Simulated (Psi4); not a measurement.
**C2H3N (acetonitrile): wB97X/def2-TZVP**

What is the energy change on altering one bond length of C2H3N (acetonitrile) at wB97X/def2-TZVP? 

The results are computed with Psi4 1.11.

**Experimental background.**

NIST CCCBDB quotes, for the gas: dipole moment 3.92 D.

The runs below are set against these values where they give the same quantity.

**1. The molecule**

The species is C2H3N (6 atoms), meant as a singlet with charge 0. SMILES: `CC#N`. Geometry: relaxed at PBE0-D4/def2-TZVP.

Bond lengths: C1–C2 1.449 Å, C2–N3 1.149 Å, C1–H4 1.091 Å, C1–H5 1.091 Å, C1–H6 1.091 Å. Angles: C1–C2–N3 180.0°, C2–C1–H4 110.1°, C2–C1–H5 110.1°, C2–C1–H6 110.1°, H4–C1–H5 108.8°, H4–C1–H6 108.8°, H5–C1–H6 108.8°.

**2. Energy and gradient at wB97X/def2-TZVP**

Input file c2h3n.in:

```
memory 2.2 GB

molecule mol {
  C     -0.280940     0.335300    -0.214270
  C      0.554920    -0.662210     0.423280
  N      1.217610    -1.453160     0.928690
  H      0.116120     0.582760    -1.199830
  H     -1.297020    -0.044950    -0.329220
  H     -0.310690     1.242250     0.391350
  symmetry c1
  no_reorient
  no_com
}

set globals {
  basis                def2-TZVP
  puream               true
  e_convergence        1e-09
  d_convergence        1e-08
  scf_type             pk
  dft_radial_points    99
  dft_spherical_points 590
}

E, wfn = gradient("wb97x", return_wfn=True)
print_variables()
```

Run with:

```
$ psi4 -n 1 c2h3n.in c2h3n.out
```

c2h3n.out, shortened:

```text
[...]
  Running in c1 symmetry.
[...]
  Nuclear repulsion =   58.755196754850189
[...]
  Multiplicity = 1
[...]
  Nalpha       = 11
  Nbeta        = 11
[...]
    Number of basis functions: 111
[...]
   @RKS iter   1:  -132.61087949889054   -7.27434e-01   5.28283e-03 DIIS/ADIIS
[...]
   @RKS iter  10:  -132.76618818550639   -1.63709e-11   5.29990e-09 DIIS
[...]
    Orbital Energies [Eh]
    ---------------------
    Doubly Occupied:
       1A    -14.390779     2A    -10.309982     3A    -10.298207
       4A     -1.038969     5A     -0.911334     6A     -0.632692
       7A     -0.581327     8A     -0.581326     9A     -0.476917
      10A     -0.440044    11A     -0.440042
[...]
  @RKS Final Energy:  -132.76618818550639
   => Energetics <=
    Nuclear Repulsion Energy =             58.7551967548501892
    One-Electron Energy =                -294.1703623845862694
    Two-Electron Energy =                 115.7039481877737614
    DFT Exchange-Correlation Energy =     -13.0549707435441000
    Empirical Dispersion Energy =           0.0000000000000000
    VV10 Nonlocal Energy =                  0.0000000000000000
    Total Energy =                       -132.7661881855063939
[...]
 Multipole Moments:
 ------------------------------------------------------------------------------------
     Multipole            Electronic (a.u.)      Nuclear  (a.u.)        Total (a.u.)
 ------------------------------------------------------------------------------------
 L = 1.  Multiply by 2.5417464519 to convert [e a0] to [Debye]
 Dipole X            :        -17.3118084           16.3944324           -0.9173760
 Dipole Y            :         20.6601524          -19.5653172            1.0948352
 Dipole Z            :        -13.2043634           12.5046768           -0.6996866
 Magnitude           :                                                    1.5905358
[...]
  -Total Gradient:
     Atom            X                  Y                   Z
    ------   -----------------  -----------------  -----------------
       1        0.003735854719    -0.004455910118     0.002855063547
       2       -0.006861707515     0.008189983558    -0.005233061666
       3        0.004040325511    -0.004825235799     0.003079805928
       4        0.000244050997     0.000354793322    -0.000962695005
       5       -0.001018091125    -0.000213129100    -0.000184901325
       6       -0.000144791040     0.000941799567     0.000457087824
[...]
```

It took 25 s on 1 thread of Intel Xeon 6975P-C (Granite Rapids), shared host; peak memory 0.97 GiB.

**3. The distorted shape at the same level**

Input file calc.inp:

```
memory 2.2 GB

molecule {
  0 1
  C     -0.698877     0.834063    -0.533050
  C      0.554920    -0.662210     0.423280
  N      1.217610    -1.453160     0.928690
  H     -0.301817     1.081523    -1.518610
  H     -1.714957     0.453813    -0.648000
  H     -0.728627     1.741013     0.072570
  units angstrom
  symmetry c1
}

set puream true
set e_convergence 1e-09
set d_convergence 1e-08
set scf_type pk
set dft_radial_points 99
set dft_spherical_points 590

energy_value, wavefunction = gradient('wb97x/def2-TZVP', return_wfn=True)
oeprop(wavefunction, 'DIPOLE', 'LOWDIN_CHARGES', 'QUADRUPOLE', title='WB97X')
```

Run with:

```
$ psi4 -i calc.inp -o calc.out -n 1
```

calc.out, shortened:

```text
[...]
  Running in c1 symmetry.
[...]
  Nuclear repulsion =   50.784985523722156
[...]
  Multiplicity = 1
[...]
  Nalpha       = 11
  Nbeta        = 11
[...]
    Number of basis functions: 111
[...]
   @RKS iter   1:  -132.49689694255761   -1.16672e+00   5.43692e-03 DIIS/ADIIS
[...]
   @RKS iter  11:  -132.65213008048519   -1.35003e-11   5.14301e-09 DIIS
[...]
  @RKS Final Energy:  -132.65213008048519
   => Energetics <=
    Nuclear Repulsion Energy =             50.7849855237221561
    One-Electron Energy =                -278.2792777669500879
    Two-Electron Energy =                 107.7528497105118532
    DFT Exchange-Correlation Energy =     -12.9106875477691165
    Empirical Dispersion Energy =           0.0000000000000000
    VV10 Nonlocal Energy =                  0.0000000000000000
    Total Energy =                       -132.6521300804851933
[...]
  -Total Gradient:
     Atom            X                  Y                   Z
    ------   -----------------  -----------------  -----------------
       1       -0.021991651094     0.026246348724    -0.016764655625
       2        0.055717350830    -0.066492351891     0.042498121822
       3       -0.000886285144     0.001056411594    -0.000676669471
       4       -0.012519146935     0.013092932700    -0.006248989248
       5       -0.008899892348     0.014689485519    -0.008474859281
       6       -0.011433047217     0.011399417477    -0.010321291671
[...]
 Multipole Moments:
 ------------------------------------------------------------------------------------
     Multipole            Electronic (a.u.)      Nuclear  (a.u.)        Total (a.u.)
 ------------------------------------------------------------------------------------
 L = 1.  Multiply by 2.5417464519 to convert [e a0] to [Debye]
 Dipole X            :          2.1697096           -3.4370971           -1.2673874
 Dipole Y            :         -2.5893166            4.1018375            1.5125209
 Dipole Z            :          1.6549580           -2.6216200           -0.9666620
 Magnitude           :                                                    2.1973679
 L = 2.  Multiply by 1.3450342976 to convert [e a0^2] to [Debye ang]
 Quadrupole XX       :        -76.6989317           63.4649061          -13.2340256
 Quadrupole XY       :         68.6153268          -69.0310779           -0.4157511
[...]
```

It took 24 s on 1 thread of Intel Xeon 6975P-C (Granite Rapids), shared host; peak memory 0.95 GiB.

**4. What came out**

At wB97X/def2-TZVP:

```
                                                         quantity          value
                                        first shape: total energy  -132.76619 Eh
                                       first shape: dipole moment         4.04 D
                                         first shape: HOMO energy      -11.97 eV
                                         first shape: LUMO energy        2.91 eV
                                       first shape: HOMO–LUMO gap       14.89 eV
                            first shape: largest force on an atom     0.612 eV/Å
                                    distorted shape: total energy  -132.65213 Eh
                                   distorted shape: dipole moment         5.59 D
                                     distorted shape: HOMO energy      -12.08 eV
                                     distorted shape: LUMO energy       -0.49 eV
                                   distorted shape: HOMO–LUMO gap       11.58 eV
                        distorted shape: largest force on an atom     4.967 eV/Å
energy change with the C1–C2 bond stretched from 1.449 to 2.174 Å       3.104 eV
```

**Reading.** With the C1–C2 bond stretched from 1.449 to 2.174 Å the energy rises by 3.10 eV (299 kJ/mol). The first shape isn't relaxed at this level, so the change isn't measured from a minimum. The largest force (first shape) is 0.61 eV/Å: the shape isn't a stationary point for this species at this level. Experiment gives 3.92 D for the dipole moment (NIST CCCBDB), so the computed value is 0.12 D (3 %) too high.
